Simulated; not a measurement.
In PBEsol (plane waves, PAW), BaTiO3 in the tetragonal phase (P4mm; Ba on 1b, Ti on 1a, O on 2c, O on 1a) relaxes to a = 3.955 Å, c = 4.046 Å. Ba has 12 nearest neighbours from 2.77 Å (cuboctahedral). Its formation energy from the elements is -3.18 eV/atom, with no fitted shifts.

It is gapped at this level: 1.85 eV (indirect). The valence maximum lies at A and the conduction minimum at Γ. The screened hybrid HSE06 puts the gap at 3.34 eV. Gap from PBEsol with spin–orbit coupling: 1.85 eV. The electron mass is 0.40, 0.40, 7.5 mₑ (principal values). The hole mass is 0.80, 0.80, 22 mₑ (principal values).

An equation-of-state fit gives a bulk modulus of 122 GPa. Perturbation theory gives ε∞ = 6.44 (xx = yy), 5.73 (zz). Born charges are Ba +2.79, Ti +6.60, O -3.24 to -2.91 e.

Measured, for comparison: gap (eV) 3.26 [optical gap; temperature not stated; as given in Jiangang He, Cesare Franchini, Journal of Physics Condensed Matter (2017), arXiv:1706.08159] against 1.85 (1.85 with spin–orbit coupling); HSE06 3.34. The calculation is for a static lattice.

Symmetry was held in the PBEsol relaxation. No spin polarisation was allowed. The references are the lowest solids computed at this level, not always the standard phases (solids in place of the gases). Spin–orbit coupling is left out wherever it is not named.

Potentials: the earlier of the program's two PAW sets. The files were generated under PBE; for other functionals the program regenerates the frozen cores, and for LDA and PBEsol the local potential too.
